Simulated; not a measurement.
# SiN (doublet): correlated methods under varied settings at distance Si1–N2 = 1.222 Å

Aim: run SiN (doublet) at one geometry under a spread of methods and options, and see what each costs and gives.

The runs use an electronic-structure code, Gaussian basis; the settings change from run to run.

27 further runs of the same task are left out: 6 for a known fault of the program, 12 that didn't finish, 9 set aside as unsound or not needed.

**1. The system**

The geometry derives from a PBE0/def2-TZVP stationary point (not a proven minimum). One bond is set to the value named and the two fragments are kept rigid.

2 atoms, charge 0, spin multiplicity 2.

Atoms are counted from 1 here; the program's logs count them from 0.

Bond lengths: Si1–N2 1.222 Å.

**2. CASSCF(1,6)/6-31G**

The input, in.yaml:

```yaml
crystal:
  periodic: [false, false, false]
  atoms:
    - {symbol: Si, position_ang: [0.000000, 0.000000, 0.000000]}
    - {symbol: N, position_ang: [0.000000, 0.000000, 1.222000]}
basis:
  gaussian: {orbitals: 6-31G}
magnetization: {spin_polarized: false, initial_magnetization: 1}
correlation: {active_space: {window: {electrons: 1, orbitals: 6}}}
```

The run is started by

```
$ dft run in.yaml --threads 1 --pin off --events-out ev --progress --plain --max-ram 2393MiB
```

Standard output:

```text
Functional definition: HF
  name "HF"
  cite "Fock, Z. Phys. 61, 126 (1930) doi:10.1007/BF01340294"
  parent pbe
  exchange = exact_x
  correlation = 0
277 factors; integrals over basis functions are off by at most 5.5e-5 eV
mean field evaluation 1: about -9323.9565 eV, gradient 4.8e1 eV
mean field evaluation 2: about -9323.9708 eV, gradient 4.8e1 eV
mean field evaluation 4: about -9331.0287 eV, gradient 3.3e0 eV
mean field evaluation 8: about -9331.8579 eV, gradient 8.6e-1 eV
mean field evaluation 16: about -9329.7029 eV, gradient 1.2e0 eV
mean field -9331.87127306 eV, -342.9399439155 hartree, gradient 4.0e-6 eV, S^2 0.750000; 1 other end points of the search recorded, 0 dependent functions left out
reference -9331.87127306 eV, -342.9399439155 hartree; 11, 10 occupied and 11, 12 virtual orbitals, 277 factors
state -9331.87127306 eV, -342.9399439155 hartree
Total energy: -9331.87127306 eV, -342.9399439155 hartree
```

Run time: 0.27 s. Hardware: 1 thread of Arm Neoverse V2, shared host.

From the report: 6 determinants; active occupations 1.00, 0.00, 0.00, 0.00, 0.00, 0.00. With so small a space the active step adds no correlation: the energy is the mean field's.

**3. NEVPT2(11,7)/6-31G***

The input, in.yaml:

```yaml
crystal:
  periodic: [false, false, false]
  atoms:
    - {symbol: Si, position_ang: [0.000000, 0.000000, 0.000000]}
    - {symbol: N, position_ang: [0.000000, 0.000000, 1.222000]}
basis:
  gaussian: {orbitals: "6-31G*", fitting: {mean_field: def2-universal-jkfit}}
magnetization: {spin_polarized: false, initial_magnetization: 1}
correlation: {method: sc_nevpt2, electrons: all, active_space: {window: {electrons: 11, orbitals: 7}}}
accuracy: high
```

The command is unchanged.

Standard output:

```text
Functional definition: HF
  name "HF"
  cite "Fock, Z. Phys. 61, 126 (1930) doi:10.1007/BF01340294"
  parent pbe
  exchange = exact_x
  correlation = 0
205 factors; integrals over basis functions are off by at most 3.5e-2 eV
mean field evaluation 1: about -9326.9816 eV, gradient 5.0e1 eV
mean field evaluation 2: about -9323.7189 eV, gradient 6.2e1 eV
mean field evaluation 4: about -9334.0516 eV, gradient 5.6e0 eV
mean field evaluation 8: about -9334.4914 eV, gradient 3.8e-1 eV
mean field evaluation 16: about -9334.4532 eV, gradient 1.9e0 eV
mean field -9334.49517456 eV, -343.0363705169 hartree, gradient 1.4e-8 eV, S^2 0.750000; 3 other end points of the search recorded, 0 dependent functions left out
reference -9334.49517456 eV, -343.0363705169 hartree; 11, 10 occupied and 23, 24 virtual orbitals, 205 factors
state -9335.13325254 eV, -343.0598194504 hartree
state -9335.13325254 eV, -343.0598194504 hartree; corrected -9339.93888004 eV, -343.2364230036 hartree
WARN: 1 active orbitals are nearly empty or full. The corrections depend on them more than the energy does, and are more stable in an active space without them
Total energy: -9339.93888004 eV, -343.2364230036 hartree
```

Run time: 0.36 s. Hardware: 1 thread of Arm Neoverse V2, shared host.

From the report: 48 determinants; active occupations 2.00, 2.00, 2.00, 1.98, 1.96, 1.01, 0.04. The report marks this result as in doubt.

**4. BCCD(T) on UHF/6-31G**

The input, in.yaml:

```yaml
crystal:
  periodic: [false, false, false]
  atoms:
    - {symbol: Si, position_ang: [0.000000, 0.000000, 0.000000]}
    - {symbol: N, position_ang: [0.000000, 0.000000, 1.222000]}
basis:
  gaussian: {orbitals: 6-31G}
magnetization: {spin_polarized: true, initial_magnetization: 1}
correlation: {method: bccd_t, electrons: valence}
```

The command is unchanged.

Standard output, shortened:

```text
Functional definition: HF
  name "HF"
  cite "Fock, Z. Phys. 61, 126 (1930) doi:10.1007/BF01340294"
  parent pbe
[...]
277 factors; integrals over basis functions are off by at most 5.5e-5 eV
[...]
mean field -9332.00470365 eV, -342.9448473992 hartree, gradient 2.6e-6 eV, S^2 0.800748; 3 other end points of the search recorded, 0 dependent functions left out
determinant -9332.00470365 eV, -342.9448473992 hartree, with singles and doubles -9335.96454840 eV, -343.0903690097 hartree
determinant -9329.73606808 eV, -342.8614765796 hartree, with singles and doubles -9333.28126097 eV, -342.9917600152 hartree
6 core orbitals not correlated: weight in the atoms' cores, before any rotation towards them, 0.999 or more for the frozen orbitals, at most 0.000 for the correlated occupied ones
reference -9332.00470365 eV, -342.9448473992 hartree; 5, 4 occupied and 11, 12 virtual orbitals, 277 factors
second order -3.40791216 eV of doubles, -0.00000000 eV of singles
cycle   1  -3.90442049 eV  change    5.5e-2 eV  update   3.0e-2
[...]
cycle  12  -3.91136465 eV  change   -3.8e-6 eV  update   4.8e-6
perturbative correction -0.17614208 eV, -0.0064731020 hartree
Total energy: -9336.09221038 eV, -343.0950605010 hartree
```

Wall time 0.6 s (1 thread of Arm Neoverse V2, shared host).

From the report: ⟨S²⟩ of the determinant 0.801 (pure doublet: 0.75); correlation -4.0875 eV; largest double amplitude 0.08.

**5. CCSD(T) on ROHF/6-31G**

The input, in.yaml:

```yaml
crystal:
  periodic: [false, false, false]
  atoms:
    - {symbol: Si, position_ang: [0.000000, 0.000000, 0.000000]}
    - {symbol: N, position_ang: [0.000000, 0.000000, 1.222000]}
basis:
  gaussian: {orbitals: 6-31G}
magnetization: {spin_polarized: false, initial_magnetization: 1}
correlation: {method: ccsd_t, electrons: outside_noble_gas}
scf: {omitted_lower_state_checks: [cluster_reference]}
output: {forces: true}
```

The command is unchanged.

Standard output, shortened:

```text
Functional definition: HF
  name "HF"
  cite "Fock, Z. Phys. 61, 126 (1930) doi:10.1007/BF01340294"
  parent pbe
[...]
277 factors; integrals over basis functions are off by at most 5.5e-5 eV
[...]
mean field -9331.87127306 eV, -342.9399439155 hartree, gradient 4.0e-6 eV, S^2 0.750000; 1 other end points of the search recorded, 0 dependent functions left out
6 core orbitals not correlated: weight in the atoms' cores, before any rotation towards them, 0.999 or more for the frozen orbitals, at most 0.000 for the correlated occupied ones
reference -9331.87127306 eV, -342.9399439155 hartree; 5, 4 occupied and 11, 12 virtual orbitals, 277 factors
second order -3.50503275 eV of doubles, -0.04572594 eV of singles
cycle   1  -3.65113079 eV  change   -9.9e-2 eV  update   9.7e-2
[...]
cycle  15  -4.10248363 eV  change   -1.3e-6 eV  update   9.7e-7
perturbative correction -0.12115157 eV, -0.0044522379 hartree
[...]
Total energy: -9336.09490826 eV, -343.0951596462 hartree
Atom 0 at     0.000000     0.000000     0.000000 Å, force     0.000000     0.000000   -51.628382 eV/Å
Atom 1 at     0.000000     0.000000     1.222000 Å, force    -0.000000    -0.000000    51.628382 eV/Å
Dipole moment:     0.000000     0.000000    -0.269511 e Å
Checks for a lower state left out: cluster_reference
```

Run time: 0.42 s. Hardware: 1 thread of Arm Neoverse V2, shared host.

From the report: correlation -4.2236 eV; T1 0.069; largest double amplitude 0.08.

**6. BCCD on UHF/cc-pVDZ**

The input, in.yaml:

```yaml
crystal:
  periodic: [false, false, false]
  atoms:
    - {symbol: Si, position_ang: [0.000000, 0.000000, 0.000000]}
    - {symbol: N, position_ang: [0.000000, 0.000000, 1.222000]}
basis:
  gaussian: {orbitals: cc-pVDZ}
magnetization: {spin_polarized: true, initial_magnetization: 1}
correlation: {method: bccd, electrons: valence}
output: {forces: true}
```

Launched as before.

Standard output, shortened:

```text
Functional definition: HF
  name "HF"
  cite "Fock, Z. Phys. 61, 126 (1930) doi:10.1007/BF01340294"
  parent pbe
[...]
321 factors; integrals over basis functions are off by at most 1.0e-3 eV
[...]
mean field -9334.87772995 eV, -343.0504291683 hartree, gradient 1.9e-6 eV, S^2 0.782250; 5 other end points of the search recorded, 0 dependent functions left out
determinant -9334.87772995 eV, -343.0504291683 hartree, with singles and doubles -9340.87411906 eV, -343.2707924037 hartree
determinant -9333.10875364 eV, -342.9854204880 hartree, with singles and doubles -9338.76792788 eV, -343.1933913053 hartree
6 core orbitals not correlated: weight in the atoms' cores, before any rotation towards them, 0.999 or more for the frozen orbitals, at most 0.000 for the correlated occupied ones
reference -9334.87772995 eV, -343.0504291683 hartree; 5, 4 occupied and 21, 22 virtual orbitals, 321 factors
second order -5.24424916 eV of doubles, -0.00000000 eV of singles
cycle   1  -5.95213717 eV  change    4.4e-2 eV  update   2.4e-2
[...]
cycle  14  -5.94948970 eV  change   -5.6e-8 eV  update   4.0e-7
[...]
Total energy: -9340.82721965 eV, -343.2690688821 hartree
Atom 0 at     0.000000     0.000000     0.000000 Å, force     0.000000    -0.000000   -47.986905 eV/Å
Atom 1 at     0.000000     0.000000     1.222000 Å, force     0.000000     0.000000    47.986904 eV/Å
Dipole moment:    -0.000000     0.000000    -0.248182 e Å
```

It took 1.4 s on 1 thread of Arm Neoverse V2, shared host.

From the report: ⟨S²⟩ of the determinant 0.782 (pure doublet: 0.75); correlation -5.9495 eV; largest double amplitude 0.07.

**7. BCCD/6-31G**

The input, in.yaml:

```yaml
crystal:
  periodic: [false, false, false]
  atoms:
    - {symbol: Si, position_ang: [0.000000, 0.000000, 0.000000]}
    - {symbol: N, position_ang: [0.000000, 0.000000, 1.222000]}
basis:
  gaussian: {orbitals: 6-31G}
magnetization: {spin_polarized: true, initial_magnetization: 1}
hamiltonian: {xc: {name: PBE0}}
correlation: {method: bccd, electrons: all}
accuracy: high
scf: {lower_state_search: full}
```

The command is unchanged.

Standard output, shortened:

```text
Functional definition: PBE0
  name "PBE0"
  cite "Adamo & Barone, J. Chem. Phys. 110, 6158 (1999) doi:10.1063/1.478522"
  cite "Perdew, Burke & Ernzerhof, Phys. Rev. Lett. 77, 3865 (1996) doi:10.1103/PhysRevLett.77.3865"
  parent pbe
[...]
472 factors; integrals over basis functions are off by at most 2.9e-9 eV
[...]
mean field -9350.03882007 eV, -343.6075889536 hartree, gradient 1.3e-8 eV, S^2 0.757366; 3 other end points of the search recorded, 0 dependent functions left out
reference -9331.47715103 eV, -342.9254601981 hartree; 11, 10 occupied and 11, 12 virtual orbitals, 472 factors
second order -4.47858421 eV of doubles, -0.23138116 eV of singles
cycle   1  -4.25662167 eV  change    4.6e-1 eV  update   9.6e-2
[...]
cycle  26  -4.55236937 eV  change    2.3e-9 eV  update   2.2e-9
Total energy: -9336.02952040 eV, -343.0927566866 hartree
```

Wall time 3.2 s (1 thread of Arm Neoverse V2, shared host).

From the report: ⟨S²⟩ of the determinant 0.757 (pure doublet: 0.75); correlation -4.5524 eV; largest double amplitude 0.08.

**8. CCSDT on UHF/STO-3G**

The input, in.yaml:

```yaml
crystal:
  periodic: [false, false, false]
  atoms:
    - {symbol: Si, position_ang: [0.000000, 0.000000, 0.000000]}
    - {symbol: N, position_ang: [0.000000, 0.000000, 1.222000]}
basis:
  gaussian: {orbitals: STO-3G}
magnetization: {spin_polarized: true, initial_magnetization: 1}
correlation: {method: ccsdt, electrons: all}
```

Same command.

Standard output, shortened:

```text
Functional definition: HF
  name "HF"
  cite "Fock, Z. Phys. 61, 126 (1930) doi:10.1007/BF01340294"
  parent pbe
[...]
227 factors; integrals over basis functions are off by at most 2.4e-8 eV
[...]
mean field -9225.23799845 eV, -339.0212433520 hartree, gradient 2.6e-6 eV, S^2 0.791734; 2 other end points of the search recorded, 0 dependent functions left out
determinant -9225.23799845 eV, -339.0212433520 hartree, with singles and doubles -9227.85307670 eV, -339.1173457052 hartree
determinant -9222.23307127 eV, -338.9108143151 hartree, with singles and doubles -9224.31921685 eV, -338.9874787512 hartree
reference -9225.23799845 eV, -339.0212433520 hartree; 11, 10 occupied and 3, 4 virtual orbitals, 227 factors
second order -2.16476842 eV of doubles, -0.00000000 eV of singles
cycle   1  -2.26831203 eV  change   -1.0e-1 eV  update   9.0e-2
[...]
cycle  14  -2.74542492 eV  change    1.8e-6 eV  update   2.5e-6
Total energy: -9227.98342337 eV, -339.1221358569 hartree
```

Run time: 0.72 s. Hardware: 1 thread of Arm Neoverse V2, shared host.

From the report: ⟨S²⟩ of the determinant 0.792 (pure doublet: 0.75); correlation -2.7454 eV; T1 0.030; largest double amplitude 0.10.

**9. CCSDT(Q)/B on UHF/6-31G**

in.yaml: that of step 8 with these lines changed.

```diff
@@ -6,4 +6,4 @@
 basis:
-  gaussian: {orbitals: STO-3G}
+  gaussian: {orbitals: 6-31G}
 magnetization: {spin_polarized: true, initial_magnetization: 1}
-correlation: {method: ccsdt, electrons: all}
+correlation: {method: ccsdt_q_b, electrons: outside_noble_gas}
```

Launched as before.

Standard output, shortened:

```text
Functional definition: HF
  name "HF"
  cite "Fock, Z. Phys. 61, 126 (1930) doi:10.1007/BF01340294"
  parent pbe
[...]
456 factors; integrals over basis functions are off by at most 4.6e-8 eV
[...]
mean field -9332.00473213 eV, -342.9448484458 hartree, gradient 2.8e-6 eV, S^2 0.800748; 3 other end points of the search recorded, 0 dependent functions left out
determinant -9332.00473213 eV, -342.9448484458 hartree, with singles and doubles -9335.96458666 eV, -343.0903704159 hartree
determinant -9329.73610109 eV, -342.8614777930 hartree, with singles and doubles -9333.28130805 eV, -342.9917617454 hartree
6 core orbitals not correlated: weight in the atoms' cores, before any rotation towards them, 0.999 or more for the frozen orbitals, at most 0.000 for the correlated occupied ones
reference -9332.00473213 eV, -342.9448484458 hartree; 5, 4 occupied and 11, 12 virtual orbitals, 456 factors
second order -3.40793015 eV of doubles, -0.00000000 eV of singles
cycle   1  -3.51813150 eV  change   -1.1e-1 eV  update   9.6e-2
[...]
cycle  18  -4.10925576 eV  change    5.2e-7 eV  update   6.5e-7
perturbative correction -0.02334328 eV, -0.0008578496 hartree
Total energy: -9336.13733116 eV, -343.0967186590 hartree
```

It took 3.1 s on 1 thread of Arm Neoverse V2, shared host.

From the report: ⟨S²⟩ of the determinant 0.801 (pure doublet: 0.75); correlation -4.1326 eV; T1 0.064; largest double amplitude 0.08.

**10. CCSDT(Q)/B on UHF/def2-SVP**

in.yaml: that of step 9 with these lines changed.

```diff
@@ -6,3 +6,3 @@
 basis:
-  gaussian: {orbitals: 6-31G}
+  gaussian: {orbitals: def2-SVP}
 magnetization: {spin_polarized: true, initial_magnetization: 1}
```

The command is unchanged.

Standard output, shortened:

```text
Functional definition: HF
  name "HF"
  cite "Fock, Z. Phys. 61, 126 (1930) doi:10.1007/BF01340294"
  parent pbe
[...]
501 factors; integrals over basis functions are off by at most 1.6e-7 eV
[...]
mean field -9331.11129444 eV, -342.9120152163 hartree, gradient 1.4e-6 eV, S^2 0.780575; 3 other end points of the search recorded, 0 dependent functions left out
determinant -9331.11129444 eV, -342.9120152163 hartree, with singles and doubles -9337.09285011 eV, -343.1318333326 hartree
determinant -9329.29330129 eV, -342.8452052002 hartree, with singles and doubles -9334.95872448 eV, -343.0534056624 hartree
6 core orbitals not correlated: weight in the atoms' cores, before any rotation towards them, 0.999 or more for the frozen orbitals, at most 0.000 for the correlated occupied ones
reference -9331.11129444 eV, -342.9120152163 hartree; 5, 4 occupied and 21, 22 virtual orbitals, 501 factors
second order -5.23541075 eV of doubles, -0.00000000 eV of singles
cycle   1  -5.58016565 eV  change   -3.4e-1 eV  update   9.5e-2
[...]
cycle  20  -6.23921379 eV  change   -2.7e-8 eV  update   2.5e-7
perturbative correction -0.02320071 eV, -0.0008526102 hartree
Total energy: -9337.37370893 eV, -343.1421547041 hartree
```

Wall time 5 s (1 thread of Arm Neoverse V2, shared host).

From the report: ⟨S²⟩ of the determinant 0.781 (pure doublet: 0.75); correlation -6.2624 eV; T1 0.057; largest double amplitude 0.08.

**11. All runs side by side**

Where basis and cores are those of an earlier FCI/6-31G run (-9336.1380 eV), and the state is the same kind, the miss against it is given. † marks a result that the program doubts.

```csv
level,correlated,functions,energy (eV),from FCI (meV),time
"CASSCF(1,6)/6-31G",,22,-9331.8713,4266.8,0.27 s
"NEVPT2(11,7)/6-31G* †",all,34,-9339.9389,,0.36 s
BCCD(T) on UHF/6-31G,valence,22,-9336.0922,45.8,0.6 s
CCSD(T) on ROHF/6-31G,outside noble gas,22,-9336.0949,43.1,0.42 s
BCCD on UHF/cc-pVDZ,valence,32,-9340.8272,,1.4 s
BCCD/6-31G (on PBE0 orbitals),all,22,-9336.0295,,3.2 s
CCSDT on UHF/STO-3G,all,14,-9227.9834,,0.72 s
CCSDT(Q)/B on UHF/6-31G,outside noble gas,22,-9336.1373,0.7,3.1 s
CCSDT(Q)/B on UHF/def2-SVP,outside noble gas,32,-9337.3737,,5 s
```

**12. Results**

| quantity | value |
| --- | --- |
| runs | 9 |
| quickest | CASSCF(1,6)/6-31G, 0.27 s |
| slowest | CCSDT(Q)/B on UHF/def2-SVP, 5 s |

**Reading.** Total energies in different bases, with other cores or another treatment of relativity can't be set against each other. CCSDT(Q)/B on UHF/def2-SVP took 18 times as long as CASSCF(1,6)/6-31G; the jobs differ in more than the method. Among the correlated runs with a miss given, it spans +1 to +46 meV. Hartree-Fock, CASSCF and CASCI lack dynamic correlation by design.
